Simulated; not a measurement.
## Property card for Mo

Mo:
```
CELL_PARAMETERS angstrom
     -1.55566     1.55566     1.55566
      1.55566    -1.55566     1.55566
      1.55566     1.55566    -1.55566
ATOMIC_POSITIONS crystal
  Mo 0.00000 0.00000 0.00000
```

Space group Im-3m (No. 229), bcc (W type); conventional cell a = b = c = 3.111 Å, α = β = γ = 90.00°.

Method: LDA (plane waves, PAW). Geometry: relaxed at this level of theory. Other levels are named where they apply.

Cell and energy:

```yaml
volume_per_atom: 15.06 Å³
density: 10.58 g/cm³
```

Electronic structure:

```yaml
electronic_character: metallic (no gap)
Density of states at the Fermi level: 0.60 states/eV per atom (mean over ±0.08 eV)
```

Mechanics:

```yaml
Bulk modulus (Birch–Murnaghan fit): 294 GPa
Pressure derivative B′: 4.3
Elastic constants (relaxed ions, GPa): C11 = 511, C12 = 183, C44 = 106
mechanical_stability: stable (all eigenvalues of C positive)
hill_bulk_and_shear_moduli: 292 and 126 GPa
Young's modulus: 331 GPa
Poisson's ratio: 0.31
debye_temperature_from_the_elastic_constants: 466 K
```

Measured values beside these (the calculation is for a static lattice, so differences also hold thermal and zero-point effects unless the basis says static lattice):

```tsv
quantity	measured	LDA	basis and source
a (Å)	3.141	3.111	static lattice; 0 K; static lattice: zero-point anharmonic expansion removed; as given in Daniel Mejia-Rodriguez, S. B. Trickey, Physical review. B. (2018), arXiv:1807.09216
B₀ (GPa)	265	294	static lattice; 0 K; zero-point energy and finite temperature contributions removed; as given in Vázquez-Parga, Fernández-Martínez, Viñes, J. Chem. Theory Comput. (2023), doi:10.1021/acs.jctc.3c00612
C11 (GPa)	478	511	0 K or low temperature; 0 K; as given in X. Gong, A. Dal Corso, The Journal of Chemical Physics (2024), arXiv:2406.16634
C12 (GPa)	160	183	0 K or low temperature; 0 K; as given in X. Gong, A. Dal Corso, The Journal of Chemical Physics (2024), arXiv:2406.16634
C44 (GPa)	112	106	0 K or low temperature; 0 K; as given in X. Gong, A. Dal Corso, The Journal of Chemical Physics (2024), arXiv:2406.16634
```

The LDA relaxation kept the symmetry of its start. The run is not spin-polarised. As this level gives no gap, shear constants depend on the k-mesh and smearing (Fermi–Dirac, 0.1 eV here). Spin–orbit coupling is left out wherever it is not named.

Potentials: the later of the program's two PAW sets.
